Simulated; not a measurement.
# NH (triplet): B3LYP, r2SCAN0, CAM-B3LYP over a scan of the distance N1–H2, aug-cc-pVDZ

Aim: run NH (triplet) with these functionals over a scan of the distance N1–H2, and hold them against the top wave-function level at the same points.

The runs use an electronic-structure code, Gaussian basis; aug-cc-pVDZ, all electrons in the functionals.

The runs, in order: B3LYP, r2SCAN0, CAM-B3LYP, at 0.830 Å; 0.947 Å; 1.040 Å; 1.153 Å; 1.294 Å; 1.407 Å; 1.626 Å; 1.952 Å; 2.330 Å; 2.797 Å; 3.523 Å.

16 further runs of the same task are left out: 1 for a known fault of the program, 12 that didn't finish, 3 set aside as unsound or not needed.

## (1) The geometry

The geometry derives from a PBE0/def2-TZVP stationary point (not a proven minimum). One bond is set to the value named and the two fragments are kept rigid.

2 atoms, charge 0, spin multiplicity 3.

Atoms are counted from 1 here; the program's logs count them from 0.

Bond lengths: N1–H2 1.040 Å.

Geometry (Å):

| atom | x (Å) | y (Å) | z (Å) |
| --- | --- | --- | --- |
| N1 | 0.0000 | 0.0000 | 0.0000 |
| H2 | 0.0000 | 0.0000 | 1.0397 |

No dispersion term is added. B3LYP takes the VWN-RPA correlation.

The geometry shown and the zero of energy belong to the point 1.040 Å. The yardstick, FCI, and other wave-function levels (R restricted, U unrestricted, valence and pair active spaces) come from earlier runs.

## (2) B3LYP, 0.830 Å

in.yaml reads:

```yaml
crystal:
  periodic: [false, false, false]
  atoms:
    - {symbol: N, position_ang: [0.000000, 0.000000, 0.000000]}
    - {symbol: H, position_ang: [0.000000, 0.000000, 0.830000]}
basis:
  gaussian: {orbitals: aug-cc-pVDZ}
magnetization: {spin_polarized: true, initial_magnetization: 2}
hamiltonian: {xc: {name: B3LYP}}
```

Run with:

```
> dft run in.yaml --threads 1 --pin off --events-out ev --progress --plain --max-ram 2393MiB
```

The program printed, cut to the lines that bear on the results:

```text
Functional definition: B3LYP
  name "B3LYP"
  cite "Stephens, Devlin, Chabalowski & Frisch, J. Phys. Chem. 98, 11623 (1994) doi:10.1021/j100096a001"
  cite "Becke, Phys. Rev. A 38, 3098 (1988) doi:10.1103/PhysRevA.38.3098"
  cite "Lee, Yang & Parr, Phys. Rev. B 37, 785 (1988) doi:10.1103/PhysRevB.37.785"
  cite "Vosko, Wilk & Nusair, Can. J. Phys. 58, 1200 (1980) doi:10.1139/p80-159"
[...]
296 factors; their error is unknown
[...]
mean field -1501.52210368 eV, -55.1799195418 hartree, gradient 1.8e-5 eV, S^2 2.004593; 0 other end points of the search recorded, 0 dependent functions left out
reference -1501.52231279 eV, -55.1799272266 hartree; 5, 3 occupied and 27, 29 virtual orbitals, 296 factors
Total energy: -1501.52231279 eV, -55.1799272266 hartree
```

Run time: 0.54 s. Hardware: 1 thread of Arm Neoverse N1, shared host.

From the report: ⟨S²⟩ of the determinant 2.005 (pure triplet: 2.00).

## (3) B3LYP, 0.947 Å

in.yaml: that of step 2 with these lines changed.

```diff
@@ -4,3 +4,3 @@
     - {symbol: N, position_ang: [0.000000, 0.000000, 0.000000]}
-    - {symbol: H, position_ang: [0.000000, 0.000000, 0.830000]}
+    - {symbol: H, position_ang: [0.000000, 0.000000, 0.947000]}
 basis:
```

The command is unchanged.

The program printed, cut to the lines that bear on the results:

```text
Functional definition: B3LYP
  name "B3LYP"
  cite "Stephens, Devlin, Chabalowski & Frisch, J. Phys. Chem. 98, 11623 (1994) doi:10.1021/j100096a001"
  cite "Becke, Phys. Rev. A 38, 3098 (1988) doi:10.1103/PhysRevA.38.3098"
  cite "Lee, Yang & Parr, Phys. Rev. B 37, 785 (1988) doi:10.1103/PhysRevB.37.785"
  cite "Vosko, Wilk & Nusair, Can. J. Phys. 58, 1200 (1980) doi:10.1139/p80-159"
[...]
296 factors; their error is unknown
[...]
mean field -1502.72905107 eV, -55.2242740404 hartree, gradient 8.3e-6 eV, S^2 2.005066; 0 other end points of the search recorded, 0 dependent functions left out
reference -1502.72925702 eV, -55.2242816092 hartree; 5, 3 occupied and 27, 29 virtual orbitals, 296 factors
Total energy: -1502.72925702 eV, -55.2242816092 hartree
```

Run time: 0.6 s. Hardware: 1 thread of Arm Neoverse N1, shared host.

From the report: ⟨S²⟩ of the determinant 2.005 (pure triplet: 2.00).

## (4) B3LYP, 1.040 Å

in.yaml: that of step 3 with these lines changed.

```diff
@@ -4,3 +4,3 @@
     - {symbol: N, position_ang: [0.000000, 0.000000, 0.000000]}
-    - {symbol: H, position_ang: [0.000000, 0.000000, 0.947000]}
+    - {symbol: H, position_ang: [0.000000, 0.000000, 1.039652]}
 basis:
```

Launched as before.

The program printed, cut to the lines that bear on the results:

```text
Functional definition: B3LYP
  name "B3LYP"
  cite "Stephens, Devlin, Chabalowski & Frisch, J. Phys. Chem. 98, 11623 (1994) doi:10.1021/j100096a001"
  cite "Becke, Phys. Rev. A 38, 3098 (1988) doi:10.1103/PhysRevA.38.3098"
  cite "Lee, Yang & Parr, Phys. Rev. B 37, 785 (1988) doi:10.1103/PhysRevB.37.785"
  cite "Vosko, Wilk & Nusair, Can. J. Phys. 58, 1200 (1980) doi:10.1139/p80-159"
[...]
296 factors; their error is unknown
[...]
mean field -1502.95914991 eV, -55.2327300167 hartree, gradient 2.3e-5 eV, S^2 2.005675; 0 other end points of the search recorded, 0 dependent functions left out
reference -1502.95935506 eV, -55.2327375558 hartree; 5, 3 occupied and 27, 29 virtual orbitals, 296 factors
Total energy: -1502.95935506 eV, -55.2327375558 hartree
```

It took 0.54 s on 1 thread of Arm Neoverse N1, shared host.

From the report: ⟨S²⟩ of the determinant 2.006 (pure triplet: 2.00).

## (5) B3LYP, 1.153 Å

in.yaml: that of step 4 with these lines changed.

```diff
@@ -4,3 +4,3 @@
     - {symbol: N, position_ang: [0.000000, 0.000000, 0.000000]}
-    - {symbol: H, position_ang: [0.000000, 0.000000, 1.039652]}
+    - {symbol: H, position_ang: [0.000000, 0.000000, 1.153000]}
 basis:
```

Launched as before.

The program printed, cut to the lines that bear on the results:

```text
Functional definition: B3LYP
  name "B3LYP"
  cite "Stephens, Devlin, Chabalowski & Frisch, J. Phys. Chem. 98, 11623 (1994) doi:10.1021/j100096a001"
  cite "Becke, Phys. Rev. A 38, 3098 (1988) doi:10.1103/PhysRevA.38.3098"
  cite "Lee, Yang & Parr, Phys. Rev. B 37, 785 (1988) doi:10.1103/PhysRevB.37.785"
  cite "Vosko, Wilk & Nusair, Can. J. Phys. 58, 1200 (1980) doi:10.1139/p80-159"
[...]
296 factors; their error is unknown
[...]
mean field -1502.79990942 eV, -55.2268780368 hartree, gradient 5.6e-5 eV, S^2 2.007047; 0 other end points of the search recorded, 0 dependent functions left out
reference -1502.80011391 eV, -55.2268855519 hartree; 5, 3 occupied and 27, 29 virtual orbitals, 296 factors
Total energy: -1502.80011391 eV, -55.2268855519 hartree
```

Run time: 0.63 s. Hardware: 1 thread of Arm Neoverse N1, shared host.

From the report: ⟨S²⟩ of the determinant 2.007 (pure triplet: 2.00).

From 1.040 Å: +3.7 kcal/mol.

## (6) B3LYP, 1.294 Å

in.yaml: that of step 5 with these lines changed.

```diff
@@ -4,3 +4,3 @@
     - {symbol: N, position_ang: [0.000000, 0.000000, 0.000000]}
-    - {symbol: H, position_ang: [0.000000, 0.000000, 1.153000]}
+    - {symbol: H, position_ang: [0.000000, 0.000000, 1.294000]}
 basis:
```

The command is unchanged.

The program printed, cut to the lines that bear on the results:

```text
Functional definition: B3LYP
  name "B3LYP"
  cite "Stephens, Devlin, Chabalowski & Frisch, J. Phys. Chem. 98, 11623 (1994) doi:10.1021/j100096a001"
  cite "Becke, Phys. Rev. A 38, 3098 (1988) doi:10.1103/PhysRevA.38.3098"
  cite "Lee, Yang & Parr, Phys. Rev. B 37, 785 (1988) doi:10.1103/PhysRevB.37.785"
  cite "Vosko, Wilk & Nusair, Can. J. Phys. 58, 1200 (1980) doi:10.1139/p80-159"
[...]
296 factors; their error is unknown
[...]
mean field -1502.28606262 eV, -55.2079945153 hartree, gradient 9.7e-6 eV, S^2 2.011319; 0 other end points of the search recorded, 0 dependent functions left out
reference -1502.28626650 eV, -55.2080020078 hartree; 5, 3 occupied and 27, 29 virtual orbitals, 296 factors
Total energy: -1502.28626650 eV, -55.2080020078 hartree
```

Wall time 0.66 s (1 thread of Arm Neoverse N1, shared host).

From the report: ⟨S²⟩ of the determinant 2.011 (pure triplet: 2.00).

From 1.040 Å: +15.5 kcal/mol.

## (7) B3LYP, 1.407 Å

in.yaml: that of step 6 with these lines changed.

```diff
@@ -4,3 +4,3 @@
     - {symbol: N, position_ang: [0.000000, 0.000000, 0.000000]}
-    - {symbol: H, position_ang: [0.000000, 0.000000, 1.294000]}
+    - {symbol: H, position_ang: [0.000000, 0.000000, 1.407000]}
 basis:
```

Same command.

The program printed, cut to the lines that bear on the results:

```text
Functional definition: B3LYP
  name "B3LYP"
  cite "Stephens, Devlin, Chabalowski & Frisch, J. Phys. Chem. 98, 11623 (1994) doi:10.1021/j100096a001"
  cite "Becke, Phys. Rev. A 38, 3098 (1988) doi:10.1103/PhysRevA.38.3098"
  cite "Lee, Yang & Parr, Phys. Rev. B 37, 785 (1988) doi:10.1103/PhysRevB.37.785"
  cite "Vosko, Wilk & Nusair, Can. J. Phys. 58, 1200 (1980) doi:10.1139/p80-159"
[...]
296 factors; their error is unknown
[...]
mean field -1501.78042357 eV, -55.1894126228 hartree, gradient 2.0e-5 eV, S^2 2.020758; 0 other end points of the search recorded, 0 dependent functions left out
reference -1501.78062750 eV, -55.1894201172 hartree; 5, 3 occupied and 27, 29 virtual orbitals, 296 factors
Total energy: -1501.78062750 eV, -55.1894201172 hartree
```

Run time: 0.69 s. Hardware: 1 thread of Arm Neoverse N1, shared host.

From the report: ⟨S²⟩ of the determinant 2.021 (pure triplet: 2.00).

From 1.040 Å: +27.2 kcal/mol.

## (8) B3LYP, 1.626 Å

in.yaml: that of step 7 with these lines changed.

```diff
@@ -4,3 +4,3 @@
     - {symbol: N, position_ang: [0.000000, 0.000000, 0.000000]}
-    - {symbol: H, position_ang: [0.000000, 0.000000, 1.407000]}
+    - {symbol: H, position_ang: [0.000000, 0.000000, 1.626000]}
 basis:
```

The command is unchanged.

The program printed, cut to the lines that bear on the results:

```text
Functional definition: B3LYP
  name "B3LYP"
  cite "Stephens, Devlin, Chabalowski & Frisch, J. Phys. Chem. 98, 11623 (1994) doi:10.1021/j100096a001"
  cite "Becke, Phys. Rev. A 38, 3098 (1988) doi:10.1103/PhysRevA.38.3098"
  cite "Lee, Yang & Parr, Phys. Rev. B 37, 785 (1988) doi:10.1103/PhysRevB.37.785"
  cite "Vosko, Wilk & Nusair, Can. J. Phys. 58, 1200 (1980) doi:10.1139/p80-159"
[...]
296 factors; their error is unknown
[...]
mean field -1500.81675452 eV, -55.1539984386 hartree, gradient 4.0e-5 eV, S^2 2.111024; 0 other end points of the search recorded, 0 dependent functions left out
reference -1500.81696248 eV, -55.1540060810 hartree; 5, 3 occupied and 27, 29 virtual orbitals, 296 factors
Total energy: -1500.81696248 eV, -55.1540060810 hartree
```

Wall time 0.66 s (1 thread of Arm Neoverse N1, shared host).

From the report: ⟨S²⟩ of the determinant 2.111 (pure triplet: 2.00).

From 1.040 Å: +49.4 kcal/mol.

## (9) B3LYP, 1.952 Å

in.yaml: that of step 8 with these lines changed.

```diff
@@ -4,3 +4,3 @@
     - {symbol: N, position_ang: [0.000000, 0.000000, 0.000000]}
-    - {symbol: H, position_ang: [0.000000, 0.000000, 1.626000]}
+    - {symbol: H, position_ang: [0.000000, 0.000000, 1.952000]}
 basis:
```

The command is unchanged.

The program printed, cut to the lines that bear on the results:

```text
Functional definition: B3LYP
  name "B3LYP"
  cite "Stephens, Devlin, Chabalowski & Frisch, J. Phys. Chem. 98, 11623 (1994) doi:10.1021/j100096a001"
  cite "Becke, Phys. Rev. A 38, 3098 (1988) doi:10.1103/PhysRevA.38.3098"
  cite "Lee, Yang & Parr, Phys. Rev. B 37, 785 (1988) doi:10.1103/PhysRevB.37.785"
  cite "Vosko, Wilk & Nusair, Can. J. Phys. 58, 1200 (1980) doi:10.1139/p80-159"
[...]
296 factors; their error is unknown
[...]
mean field -1499.87536822 eV, -55.1194031302 hartree, gradient 3.8e-5 eV, S^2 2.528733; 1 other end points of the search recorded, 0 dependent functions left out
reference -1499.87558834 eV, -55.1194112193 hartree; 5, 3 occupied and 27, 29 virtual orbitals, 296 factors
Total energy: -1499.87558834 eV, -55.1194112193 hartree
```

Wall time 0.9 s (1 thread of Arm Neoverse N1, shared host).

From the report: ⟨S²⟩ of the determinant 2.529 (pure triplet: 2.00). The determinant is far from a pure spin state, so its energy mixes those of several spin states (harmless only where they are near-degenerate, as at dissociation).

From 1.040 Å: +71.1 kcal/mol.

## (10) B3LYP, 2.330 Å

in.yaml: that of step 9 with these lines changed.

```diff
@@ -4,3 +4,3 @@
     - {symbol: N, position_ang: [0.000000, 0.000000, 0.000000]}
-    - {symbol: H, position_ang: [0.000000, 0.000000, 1.952000]}
+    - {symbol: H, position_ang: [0.000000, 0.000000, 2.330000]}
 basis:
```

Same command.

The program printed, cut to the lines that bear on the results:

```text
Functional definition: B3LYP
  name "B3LYP"
  cite "Stephens, Devlin, Chabalowski & Frisch, J. Phys. Chem. 98, 11623 (1994) doi:10.1021/j100096a001"
  cite "Becke, Phys. Rev. A 38, 3098 (1988) doi:10.1103/PhysRevA.38.3098"
  cite "Lee, Yang & Parr, Phys. Rev. B 37, 785 (1988) doi:10.1103/PhysRevB.37.785"
  cite "Vosko, Wilk & Nusair, Can. J. Phys. 58, 1200 (1980) doi:10.1139/p80-159"
[...]
296 factors; their error is unknown
[...]
mean field -1499.45336996 eV, -55.1038949800 hartree, gradient 2.0e-5 eV, S^2 2.837308; 1 other end points of the search recorded, 0 dependent functions left out
reference -1499.45360067 eV, -55.1039034583 hartree; 5, 3 occupied and 27, 29 virtual orbitals, 296 factors
Total energy: -1499.45360067 eV, -55.1039034583 hartree
```

Run time: 0.76 s. Hardware: 1 thread of Arm Neoverse N1, shared host.

From the report: ⟨S²⟩ of the determinant 2.837 (pure triplet: 2.00). The determinant is far from a pure spin state, so its energy mixes those of several spin states (harmless only where they are near-degenerate, as at dissociation).

From 1.040 Å: +80.8 kcal/mol.

## (11) B3LYP, 2.797 Å

in.yaml: that of step 10 with these lines changed.

```diff
@@ -4,3 +4,3 @@
     - {symbol: N, position_ang: [0.000000, 0.000000, 0.000000]}
-    - {symbol: H, position_ang: [0.000000, 0.000000, 2.330000]}
+    - {symbol: H, position_ang: [0.000000, 0.000000, 2.797000]}
 basis:
```

Launched as before.

The program printed, cut to the lines that bear on the results:

```text
Functional definition: B3LYP
  name "B3LYP"
  cite "Stephens, Devlin, Chabalowski & Frisch, J. Phys. Chem. 98, 11623 (1994) doi:10.1021/j100096a001"
  cite "Becke, Phys. Rev. A 38, 3098 (1988) doi:10.1103/PhysRevA.38.3098"
  cite "Lee, Yang & Parr, Phys. Rev. B 37, 785 (1988) doi:10.1103/PhysRevB.37.785"
  cite "Vosko, Wilk & Nusair, Can. J. Phys. 58, 1200 (1980) doi:10.1139/p80-159"
[...]
296 factors; their error is unknown
[...]
mean field -1499.29358913 eV, -55.0980231427 hartree, gradient 6.8e-6 eV, S^2 2.959893; 1 other end points of the search recorded, 0 dependent functions left out
reference -1499.29383206 eV, -55.0980320705 hartree; 5, 3 occupied and 27, 29 virtual orbitals, 296 factors
Total energy: -1499.29383206 eV, -55.0980320705 hartree
```

Run time: 0.69 s. Hardware: 1 thread of Arm Neoverse N1, shared host.

From the report: ⟨S²⟩ of the determinant 2.960 (pure triplet: 2.00). The determinant is far from a pure spin state, so its energy mixes those of several spin states (harmless only where they are near-degenerate, as at dissociation).

From 1.040 Å: +84.5 kcal/mol.

## (12) B3LYP, 3.523 Å

in.yaml: that of step 11 with these lines changed.

```diff
@@ -4,3 +4,3 @@
     - {symbol: N, position_ang: [0.000000, 0.000000, 0.000000]}
-    - {symbol: H, position_ang: [0.000000, 0.000000, 2.797000]}
+    - {symbol: H, position_ang: [0.000000, 0.000000, 3.523000]}
 basis:
```

Launched as before.

The program printed, cut to the lines that bear on the results:

```text
Functional definition: B3LYP
  name "B3LYP"
  cite "Stephens, Devlin, Chabalowski & Frisch, J. Phys. Chem. 98, 11623 (1994) doi:10.1021/j100096a001"
  cite "Becke, Phys. Rev. A 38, 3098 (1988) doi:10.1103/PhysRevA.38.3098"
  cite "Lee, Yang & Parr, Phys. Rev. B 37, 785 (1988) doi:10.1103/PhysRevB.37.785"
  cite "Vosko, Wilk & Nusair, Can. J. Phys. 58, 1200 (1980) doi:10.1139/p80-159"
[...]
296 factors; their error is unknown
[...]
mean field -1499.23593088 eV, -55.0959042411 hartree, gradient 5.8e-6 eV, S^2 2.998051; 0 other end points of the search recorded, 0 dependent functions left out
reference -1499.23619810 eV, -55.0959140615 hartree; 5, 3 occupied and 27, 29 virtual orbitals, 296 factors
Total energy: -1499.23619810 eV, -55.0959140615 hartree
```

Wall time 0.6 s (1 thread of Arm Neoverse N1, shared host).

From the report: ⟨S²⟩ of the determinant 2.998 (pure triplet: 2.00). The determinant is far from a pure spin state, so its energy mixes those of several spin states (harmless only where they are near-degenerate, as at dissociation).

From 1.040 Å: +85.9 kcal/mol.

(Part 1 of 3 ends here.)
